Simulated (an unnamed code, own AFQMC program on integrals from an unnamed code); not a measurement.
**CNO (doublet): quantum Monte Carlo beside coupled cluster as a free ligand, def2-SVP**

How near does AFQMC come to the top of the ladder for CNO (doublet)?

The runs use the unnamed code, Gaussian basis, and an in-house AFQMC program on its integrals; all values are calculated; def2-SVP, frozen cores.

To be run: PBE (unrestricted); CCSD(T) on UHF; CCSDT(Q) on UHF; r2SCAN (unrestricted); PBE0 (unrestricted); B3LYP (unrestricted); wB97M-V (unrestricted); B2PLYP (unrestricted); Phaseless AFQMC, CISD trial on UHF; Phaseless AFQMC, single-determinant trial on UHF; Free-projection AFQMC, CISD trial on UHF.

## (1) The geometry

The geometry is a PBE0/def2-SVP stationary point (not a proven minimum).

3 atoms, charge 0, spin multiplicity 2.

Atoms are counted from 1 here; the program's logs count them from 0.

Bond lengths: O1–C2 1.175 Å, C2–N3 1.225 Å. Angles: O1–C2–N3 180.0°.

## (2) PBE (unrestricted)

in.yaml

```yaml
crystal:
  periodic: [false, false, false]
  atoms:
    - {symbol: O, position_ang: [0.187945, -2.744453, -1.035498]}
    - {symbol: C, position_ang: [-0.177200, -1.927121, -0.274563]}
    - {symbol: N, position_ang: [-0.558044, -1.074626, 0.519161]}
basis:
  gaussian: {orbitals: def2-SVP}
magnetization: {spin_polarized: true, initial_magnetization: 1}
hamiltonian: {xc: {name: PBE}}
output: {orbitals: {seedname: orbitals}}
```

Command:

```sh
> dft run in.yaml --threads 1 --pin off --events-out ev --progress --plain --max-ram 5632MiB --backend cpu
```

Output:

```text
Functional definition: PBE
  name "PBE"
  cite "Perdew, Burke & Ernzerhof, Phys. Rev. Lett. 77, 3865 (1996) doi:10.1103/PhysRevLett.77.3865"
  parent pbe
  parameter kappa = 0.804
  parameter beta = 0.06672455060314922
  exchange = pbe_x(kappa = kappa, mu = beta*pi^2/3)
  correlation = pbe_c(beta = beta)
473 factors; their error is unknown
mean field evaluation 1: about -4560.7475 eV, gradient 2.5e1 eV
mean field evaluation 2: about -4556.0200 eV, gradient 4.1e1 eV
mean field evaluation 4: about -4563.0470 eV, gradient 8.2e0 eV
mean field evaluation 8: about -4563.3148 eV, gradient 2.4e-2 eV
mean field evaluation 16: about -4563.2930 eV, gradient 1.7e-5 eV
mean field evaluation 32: about -4563.1934 eV, gradient 4.3e0 eV
mean field -4563.29299941 eV, -167.6979246171 hartree, gradient 7.5e-6 eV, S^2 0.755404; 2 other end points of the search recorded, 0 dependent functions left out
reference -4563.29301339 eV, -167.6979251309 hartree; 11, 10 occupied and 31, 32 virtual orbitals, 473 factors
Total energy: -4563.29301339 eV, -167.6979251309 hartree
```

Run time: 3.3 s. Hardware: 1 thread of AMD EPYC 7R13 (Zen 3), shared host; peak memory 1.6 GiB.

From the report: ⟨S²⟩ of the determinant 0.755 (pure doublet: 0.75).

## (3) CCSD(T) on UHF

in.yaml, as its differences from that of step 2:

```diff
@@ -9,3 +9,2 @@
 magnetization: {spin_polarized: true, initial_magnetization: 1}
-hamiltonian: {xc: {name: PBE}}
-output: {orbitals: {seedname: orbitals}}
+correlation: {method: ccsd_t, electrons: outside_noble_gas, hamiltonian_folder: ham}
```

Command:

```sh
> dft run in.yaml --threads 1 --pin off --events-out ev --progress --plain --max-ram 16896MiB --backend cuda --devices 0, --max-vram 18GiB
```

Output, shortened:

```text
Functional definition: HF
  name "HF"
  cite "Fock, Z. Phys. 61, 126 (1930) doi:10.1007/BF01340294"
  parent pbe
[...]
414 factors; integrals over basis functions are off by at most 9.1e-4 eV
[...]
mean field -4544.08258659 eV, -166.9919549673 hartree, gradient 3.7e-10 eV, S^2 0.849801; 7 other end points of the search recorded, 0 dependent functions left out
determinant -4544.08258659 eV, -166.9919549673 hartree, with singles and doubles -4555.94284527 eV, -167.4278114348 hartree
determinant -4541.28129256 eV, -166.8890093105 hartree, with singles and doubles -4553.18088108 eV, -167.3263111228 hartree
3 core orbitals not correlated: weight in the atoms' cores, before any rotation towards them, 1.000 or more for the frozen orbitals, at most 0.000 for the correlated occupied ones
reference -4544.08258659 eV, -166.9919549673 hartree; 8, 7 occupied and 31, 32 virtual orbitals, 414 factors
second order -11.33622663 eV of doubles, -0.00000000 eV of singles
cycle   1  -11.86186794 eV  change   -1.6e-3 eV  update   1.2e-3
[...]
cycle   9  -11.86273575 eV  change   -1.7e-6 eV  update   2.1e-6
perturbative correction -0.45896952 eV, -0.0168668186 hartree
Total energy: -4556.40429186 eV, -167.4447692840 hartree
```

Wall time 3.4 s (1 × NVIDIA H100 80GB HBM3 with 1 thread of AMD EPYC 7R13 (Zen 3), shared host); peak host memory 1.6 GiB.

From the report: ⟨S²⟩ of the determinant 0.850 (pure doublet: 0.75); correlation -12.3217 eV; T1 0.028; largest double amplitude 0.09.

This run also writes the integrals to the folder ham.

## (4) CCSDT(Q) on UHF

in.yaml, as its differences from that of step 3:

```diff
@@ -9,2 +9,2 @@
 magnetization: {spin_polarized: true, initial_magnetization: 1}
-correlation: {method: ccsd_t, electrons: outside_noble_gas, hamiltonian_folder: ham}
+correlation: {method: ccsdt_q, electrons: outside_noble_gas}
```

Launched as before.

Output, shortened:

```text
Functional definition: HF
  name "HF"
  cite "Fock, Z. Phys. 61, 126 (1930) doi:10.1007/BF01340294"
  parent pbe
[...]
728 factors; integrals over basis functions are off by at most 1.3e-7 eV
[...]
mean field -4544.08261010 eV, -166.9919558315 hartree, gradient 1.8e-9 eV, S^2 0.849800; 7 other end points of the search recorded, 0 dependent functions left out
determinant -4544.08261010 eV, -166.9919558315 hartree, with singles and doubles -4555.94287880 eV, -167.4278126668 hartree
determinant -4541.28131645 eV, -166.8890101885 hartree, with singles and doubles -4553.18091309 eV, -167.3263122991 hartree
3 core orbitals not correlated: weight in the atoms' cores, before any rotation towards them, 1.000 or more for the frozen orbitals, at most 0.000 for the correlated occupied ones
reference -4544.08261010 eV, -166.9919558315 hartree; 8, 7 occupied and 31, 32 virtual orbitals, 728 factors
second order -11.33625442 eV of doubles, -0.00000000 eV of singles
cycle   1  -11.27698066 eV  change    5.9e-2 eV  update   1.2e-1
[...]
cycle  18  -12.35462900 eV  change   -5.8e-7 eV  update   9.1e-7
perturbative correction -0.05547982 eV, -0.0020388458 hartree
Total energy: -4556.49271892 eV, -167.4480189186 hartree
```

It took 8 s on 1 × NVIDIA H100 80GB HBM3 with 1 thread of AMD EPYC 7R13 (Zen 3), shared host; peak host memory 1.6 GiB.

From the report: ⟨S²⟩ of the determinant 0.850 (pure doublet: 0.75); correlation -12.4101 eV; T1 0.029; largest double amplitude 0.10.

## (5) r2SCAN (unrestricted)

in.yaml, as its differences from that of step 4:

```diff
@@ -9,2 +9,2 @@
 magnetization: {spin_polarized: true, initial_magnetization: 1}
-correlation: {method: ccsdt_q, electrons: outside_noble_gas}
+hamiltonian: {xc: {name: r2SCAN}}
```

Command:

```sh
> dft run in.yaml --threads 1 --pin off --events-out ev --progress --plain --max-ram 5632MiB --backend cpu
```

Output, shortened:

```text
Functional definition: r2SCAN
  name "r2SCAN"
  cite "Furness, Kaplan, Ning, Perdew & Sun, J. Phys. Chem. Lett. 11, 8208 (2020) doi:10.1021/acs.jpclett.0c02405"
  cite "Furness, Kaplan, Ning, Perdew & Sun, J. Phys. Chem. Lett. 11, 9248 (2020) doi:10.1021/acs.jpclett.0c03077"
  parent r2scan
[...]
473 factors; their error is unknown
[...]
mean field -4565.75037951 eV, -167.7882316702 hartree, gradient 3.0e-6 eV, S^2 0.762927; 6 other end points of the search recorded, 0 dependent functions left out
reference -4565.75038306 eV, -167.7882318007 hartree; 11, 10 occupied and 31, 32 virtual orbitals, 473 factors
Total energy: -4565.75038306 eV, -167.7882318007 hartree
```

Wall time 12 s (1 thread of AMD EPYC 7R13 (Zen 3), shared host); peak memory 1.6 GiB.

From the report: ⟨S²⟩ of the determinant 0.763 (pure doublet: 0.75).

## (6) PBE0 (unrestricted)

in.yaml, as its differences from that of step 5:

```diff
@@ -9,2 +9,3 @@
 magnetization: {spin_polarized: true, initial_magnetization: 1}
-hamiltonian: {xc: {name: r2SCAN}}
+hamiltonian: {xc: {name: PBE0}}
+output: {orbitals: {seedname: orbitals}}
```

Same command.

Output, shortened:

```text
Functional definition: PBE0
  name "PBE0"
  cite "Adamo & Barone, J. Chem. Phys. 110, 6158 (1999) doi:10.1063/1.478522"
  cite "Perdew, Burke & Ernzerhof, Phys. Rev. Lett. 77, 3865 (1996) doi:10.1103/PhysRevLett.77.3865"
  parent pbe
[...]
414 factors; integrals over basis functions are off by at most 9.1e-4 eV
[...]
mean field -4563.01108128 eV, -167.6875643172 hartree, gradient 6.8e-6 eV, S^2 0.765510; 1 other end points of the search recorded, 0 dependent functions left out
reference -4563.01109173 eV, -167.6875647012 hartree; 11, 10 occupied and 31, 32 virtual orbitals, 414 factors
Total energy: -4563.01109173 eV, -167.6875647012 hartree
```

Wall time 3.9 s (1 thread of AMD EPYC 7R13 (Zen 3), shared host); peak memory 1.6 GiB.

From the report: ⟨S²⟩ of the determinant 0.766 (pure doublet: 0.75).

## (7) B3LYP (unrestricted)

in.yaml, as its differences from that of step 6:

```diff
@@ -9,3 +9,2 @@
 magnetization: {spin_polarized: true, initial_magnetization: 1}
-hamiltonian: {xc: {name: PBE0}}
-output: {orbitals: {seedname: orbitals}}
+hamiltonian: {xc: {name: B3LYP}}
```

Same command.

Output, shortened:

```text
Functional definition: B3LYP
  name "B3LYP"
  cite "Stephens, Devlin, Chabalowski & Frisch, J. Phys. Chem. 98, 11623 (1994) doi:10.1021/j100096a001"
  cite "Becke, Phys. Rev. A 38, 3098 (1988) doi:10.1103/PhysRevA.38.3098"
  cite "Lee, Yang & Parr, Phys. Rev. B 37, 785 (1988) doi:10.1103/PhysRevB.37.785"
  cite "Vosko, Wilk & Nusair, Can. J. Phys. 58, 1200 (1980) doi:10.1139/p80-159"
[...]
414 factors; integrals over basis functions are off by at most 9.1e-4 eV
[...]
mean field -4568.07673387 eV, -167.8737236161 hartree, gradient 3.0e-6 eV, S^2 0.762468; 1 other end points of the search recorded, 0 dependent functions left out
reference -4568.07686123 eV, -167.8737282965 hartree; 11, 10 occupied and 31, 32 virtual orbitals, 414 factors
Total energy: -4568.07686123 eV, -167.8737282965 hartree
```

Run time: 3.7 s. Hardware: 1 thread of AMD EPYC 7R13 (Zen 3), shared host; peak memory 1.6 GiB.

From the report: ⟨S²⟩ of the determinant 0.762 (pure doublet: 0.75).

## (8) wB97M-V (unrestricted)

in.yaml, as its differences from that of step 7:

```diff
@@ -9,2 +9,3 @@
 magnetization: {spin_polarized: true, initial_magnetization: 1}
-hamiltonian: {xc: {name: B3LYP}}
+hamiltonian: {xc: {name: wB97M-V}}
+output: {orbitals: {seedname: orbitals}}
```

Same command.

Output, shortened:

```text
Functional definition: wB97M-V
  name "wB97M-V"
  cite "Mardirossian & Head-Gordon, J. Chem. Phys. 144, 214110 (2016) doi:10.1063/1.4952647"
  cite "Becke, J. Chem. Phys. 107, 8554 (1997) doi:10.1063/1.475007"
  cite "Vydrov & Van Voorhis, J. Chem. Phys. 133, 244103 (2010) doi:10.1063/1.3521275"
  # Of w^i u^j: cxij and so on, Table III.
[...]
  gx(w, u) = 1 - cx + cx01*u + cx10*w
  gss(w, u) = css00 + css04*u^4 + css10*w + css20*w^2 + css43*w^4*u^3
  gos(w, u) = cos00 + cos10*w + (cos20 + cos21*u)*w^2 + (cos60 + cos61*u)*w^6
[...]
      + integral(e_c_pw_mod_opposite_spin*gos(b97_w_opposite, b97_u_opposite)) + vv10(b, c)
414 factors; integrals over basis functions are off by at most 9.1e-4 eV
82 factors; integrals over basis functions are off by at most 2.1e-5 eV
[...]
mean field -4566.76047266 eV, -167.8253519090 hartree, gradient 8.6e-6 eV, S^2 0.764668; 1 other end points of the search recorded, 0 dependent functions left out
reference -4566.76048821 eV, -167.8253524803 hartree; 11, 10 occupied and 31, 32 virtual orbitals, 414 factors
Total energy: -4566.76048821 eV, -167.8253524803 hartree
```

Run time: 19 s. Hardware: 1 thread of AMD EPYC 7R13 (Zen 3), shared host; peak memory 1.6 GiB.

From the report: ⟨S²⟩ of the determinant 0.765 (pure doublet: 0.75).

## (9) B2PLYP (unrestricted)

in.yaml, as its differences from that of step 8:

```diff
@@ -9,3 +9,3 @@
 magnetization: {spin_polarized: true, initial_magnetization: 1}
-hamiltonian: {xc: {name: wB97M-V}}
-output: {orbitals: {seedname: orbitals}}
+hamiltonian: {xc: {name: B2PLYP}}
+correlation: {electrons: outside_noble_gas}
```

Same command.

Output, shortened:

```text
Functional definition: B2PLYP
  name "B2PLYP"
  cite "Grimme, J. Chem. Phys. 124, 034108 (2006) doi:10.1063/1.2148954"
  cite "Becke, Phys. Rev. A 38, 3098 (1988) doi:10.1103/PhysRevA.38.3098"
  cite "Lee, Yang & Parr, Phys. Rev. B 37, 785 (1988) doi:10.1103/PhysRevB.37.785"
[...]
414 factors; integrals over basis functions are off by at most 9.1e-4 eV
[...]
mean field -4560.05915256 eV, -167.5790829374 hartree, gradient 8.8e-6 eV, S^2 0.784202; 2 other end points of the search recorded, 0 dependent functions left out
3 core orbitals not correlated: weight in the atoms' cores, before any rotation towards them, 1.000 or more for the frozen orbitals, at most 0.000 for the correlated occupied ones
reference -4560.05923417 eV, -167.5790859366 hartree; 8, 7 occupied and 31, 32 virtual orbitals, 414 factors
second order -14.54979609 eV of doubles, -0.00000000 eV of singles
Total energy: -4563.98767911 eV, -167.7234536254 hartree
```

It took 3.5 s on 1 thread of AMD EPYC 7R13 (Zen 3), shared host; peak memory 1.6 GiB.

From the report: ⟨S²⟩ of the determinant 0.784 (pure doublet: 0.75).

## (10) Phaseless AFQMC, CISD trial on UHF

It reads the integrals that the CCSD(T) run on this determinant wrote.

Command:

```sh
> afqmc ham --method phaseless --trial cisd --walkers 4000 --populations 20 --least-time 60 --time-step 0.005 --steps-per-block 50 --equilibration-blocks 28 --max-blocks 4000 --target-error 0.00014 --factor-cut 1e-05 --start spin_pure --seed 4392 --release-times 0.24,0.5,1 --release-step 0.02 --release-every 4 --taylor-order 6
```

Output:

```text
orbitals 39  electrons 8 7  factors 296 of 414
reference energy -166.99195497 Eh
CCSD correlation -0.43594767 Eh in 13 cycles, weight of the determinant in the CISD state 0.8491
energy of the start -167.418126 Eh
 block  time / (1/Eh)  mean weight  energy / Eh
     1     0.250  0.9997  -167.419065
     2     0.500  0.9998  -167.429714
     3     0.750  1.0000  -167.436090
     4     1.000  1.0004  -167.438881
     5     1.250  0.9998  -167.440863
     6     1.500  1.0003  -167.442913
     7     1.750  1.0002  -167.444971
     8     2.000  0.9993  -167.445268
     9     2.250  0.9995  -167.447321
    10     2.500  0.9999  -167.445824
    11     2.750  1.0001  -167.448938
    16     4.000  0.9999  -167.446823
    21     5.250  1.0005  -167.447629
    26     6.500  1.0002  -167.444598
    31     7.750  1.0003  -167.447173
    36     9.000  1.0003  -167.445263
    41    10.250  1.0000  -167.444280
    46    11.500  0.9998  -167.445858
    51    12.750  1.0000  -167.447351
    56    14.000  0.9997  -167.445927
    61    15.250  0.9999  -167.446537
    66    16.500  1.0001  -167.447682
    71    17.750  1.0005  -167.446915
    76    19.000  0.9994  -167.445334
    81    20.250  0.9997  -167.447047
    86    21.500  1.0002  -167.445406
    91    22.750  0.9995  -167.445390
    96    24.000  1.0001  -167.447070
   101    25.250  1.0002  -167.446749
   106    26.500  0.9999  -167.446335
   111    27.750  0.9996  -167.445564
   116    29.000  1.0001  -167.444938
   121    30.250  1.0002  -167.444935
   126    31.500  1.0003  -167.446229
   131    32.750  0.9992  -167.449273
   136    34.000  0.9995  -167.448944
   141    35.250  1.0000  -167.447625
   146    36.500  1.0002  -167.446162
   151    37.750  1.0001  -167.444227
   156    39.000  0.9996  -167.446647
   161    40.250  0.9996  -167.443126
   166    41.500  1.0003  -167.447216
   171    42.750  1.0000  -167.444852
   176    44.000  1.0002  -167.447884
   181    45.250  0.9993  -167.446160
   186    46.500  1.0001  -167.446389
   191    47.750  0.9998  -167.447254
   196    49.000  1.0002  -167.446472
   201    50.250  1.0003  -167.446337
error from the spread of 20 populations
released: time / (1/Eh)  energy / Eh  error  mean overlap
  0.24  -167.447017  0.000200  0.9998
  0.50  -167.447348  0.000172  0.9983
  1.00  -167.448756  0.001436  1.0001
energy -167.446490 +/- 0.000192 Eh
```

Energy -4556.4511 ± 0.0052 eV. Caveats: constraint bias not in the error.

## (11) Phaseless AFQMC, single-determinant trial on UHF

It reads the integrals that the CCSD(T) run on this determinant wrote.

Command:

```sh
> afqmc ham --method phaseless --trial hf --walkers 4000 --populations 20 --least-time 40 --time-step 0.005 --steps-per-block 20 --equilibration-blocks 112 --max-blocks 4000 --target-error 0.00069 --factor-cut 1e-05 --start spin_pure --seed 888 --taylor-order 6
```

Output:

```text
orbitals 39  electrons 8 7  factors 296 of 414
reference energy -166.99195497 Eh
CCSD correlation -0.43594767 Eh in 13 cycles, weight of the determinant in the CISD state 0.8491
energy of the start -166.995319 Eh
 block  time / (1/Eh)  mean weight  energy / Eh
     1     0.100  1.0033  -167.129061
     2     0.200  1.0035  -167.219285
     3     0.300  1.0038  -167.277387
     4     0.400  1.0036  -167.322208
     5     0.500  1.0033  -167.349855
     6     0.600  1.0020  -167.369146
     7     0.700  1.0013  -167.378280
     8     0.800  1.0011  -167.395111
     9     0.900  1.0010  -167.394857
    10     1.000  1.0008  -167.405140
    17     1.700  1.0002  -167.446498
    25     2.500  0.9998  -167.454052
    33     3.300  1.0001  -167.441769
    41     4.100  0.9996  -167.446943
    49     4.900  0.9996  -167.439458
    57     5.700  1.0007  -167.443874
    65     6.500  0.9999  -167.453797
    73     7.300  1.0000  -167.446353
    81     8.100  0.9996  -167.456491
    89     8.900  0.9996  -167.448451
    97     9.700  0.9997  -167.445749
   105    10.500  0.9993  -167.446678
   113    11.300  0.9999  -167.436188
   121    12.100  1.0005  -167.439788
   129    12.900  0.9994  -167.450748
   137    13.700  0.9999  -167.439377
   145    14.500  0.9998  -167.437510
   153    15.300  1.0001  -167.450023
   161    16.100  1.0002  -167.449883
   169    16.900  1.0005  -167.443345
   177    17.700  0.9999  -167.437038
   185    18.500  1.0002  -167.446708
   193    19.300  0.9999  -167.446826
   201    20.100  1.0004  -167.447899
   209    20.900  0.9996  -167.442288
   217    21.700  1.0002  -167.441420
   225    22.500  1.0000  -167.440466
   233    23.300  1.0000  -167.442484
   241    24.100  1.0005  -167.456770
   249    24.900  0.9997  -167.449309
   257    25.700  0.9996  -167.445356
   265    26.500  0.9996  -167.431418
   273    27.300  0.9997  -167.443130
   281    28.100  1.0005  -167.447850
   289    28.900  0.9999  -167.445848
   297    29.700  1.0005  -167.449302
   305    30.500  0.9999  -167.460705
   313    31.300  1.0007  -167.451258
   321    32.100  1.0002  -167.452158
   329    32.900  1.0001  -167.451108
   337    33.700  1.0001  -167.451502
error from the spread of 20 populations
energy -167.446169 +/- 0.001072 Eh
```

Energy -4556.4424 ± 0.0292 eV. Caveats: constraint bias not in the error; error above the target.

## (12) Free-projection AFQMC, CISD trial on UHF

It reads the integrals that the CCSD(T) run on this determinant wrote.

Command:

```sh
> afqmc ham --method free --trial cisd --walkers 4000 --time-step 0.03 --max-blocks 4000 --target-error 0.00028 --factor-cut 1e-05 --seed 4240 --times 0,0.21,0.42,0.81,1.2,1.8,2.4,3 --taylor-order 8
```

Output:

```text
orbitals 39  electrons 8 7  factors 296 of 414
reference energy -166.99195497 Eh
CCSD correlation -0.43594767 Eh in 13 cycles, weight of the determinant in the CISD state 0.8491
repeat  energy at the last time / Eh  error
    10  -167.448107  0.000710
    20  -167.447912  0.000410
    30  -167.447989  0.000350
    40  -167.447528  0.000317
time / (1/Eh)  energy / Eh  error  mean overlap
  0.00  -167.427875  0.000081  1.1777
  0.21  -167.438782  0.000079  1.1753
  0.42  -167.442755  0.000113  1.1765
  0.81  -167.445683  0.000154  1.1783
  1.20  -167.446445  0.000130  1.1874
  1.80  -167.447352  0.000199  1.1922
  2.40  -167.447508  0.000229  1.2014
  3.00  -167.447528  0.000317  1.2233
energy -167.447528 +/- 0.000317 Eh
```

Energy -4556.4793 ± 0.0086 eV. Caveats: remainder of the start not in the error.

## (13) AFQMC on the ladder

On the UHF determinant, counted from CCSDT(Q) (a yardstick, not exact):

```tsv
level	energy (eV)	from CCSDT(Q) (meV)	statistical error (meV)
HF	-4544.0826	+12410.1	
MP2	-4555.4188	+1073.9	
CCSD	-4555.9453	+547.4	
CCSD(T)	-4556.4043	+88.4	
CCSDT(Q)	-4556.4927	0.0	
Phaseless AFQMC, CISD trial, step 0.005, 4000 walkers	-4556.4511	+41.6	5.2
Phaseless AFQMC, single-determinant trial, step 0.005, 4000 walkers	-4556.4424	+50.3	29.2
Free-projection AFQMC, CISD trial, step 0.03, 4000 walkers	-4556.4793	+13.4	8.6
```

The functionals' totals stand on their own zeros and serve differences with other points: PBE -4563.293 eV; r2SCAN -4565.750 eV; PBE0 -4563.011 eV; B3LYP -4568.077 eV; wB97M-V -4566.760 eV; B2PLYP -4563.988 eV.

## (14) Outcome

```
                                                      quantity             value
                                  CCSD(T) on UHF from CCSDT(Q)         +88.4 meV
              Phaseless AFQMC, CISD trial on UHF from CCSDT(Q)   +41.6 ± 5.2 meV
Phaseless AFQMC, single-determinant trial on UHF from CCSDT(Q)  +50.3 ± 29.2 meV
        Free-projection AFQMC, CISD trial on UHF from CCSDT(Q)   +13.4 ± 8.6 meV
```

What this shows: On UHF the phaseless walk with the CISD trial lies +41.6 meV from CCSDT(Q), 8 times its error bar. Free projection has no constraint; at the last time it gives +13.4 ± 8.6 meV, and from a start that isn't spin pure other spins can mix in. Error bars are statistical and leave out the constraint, the time step and what remains of the start.
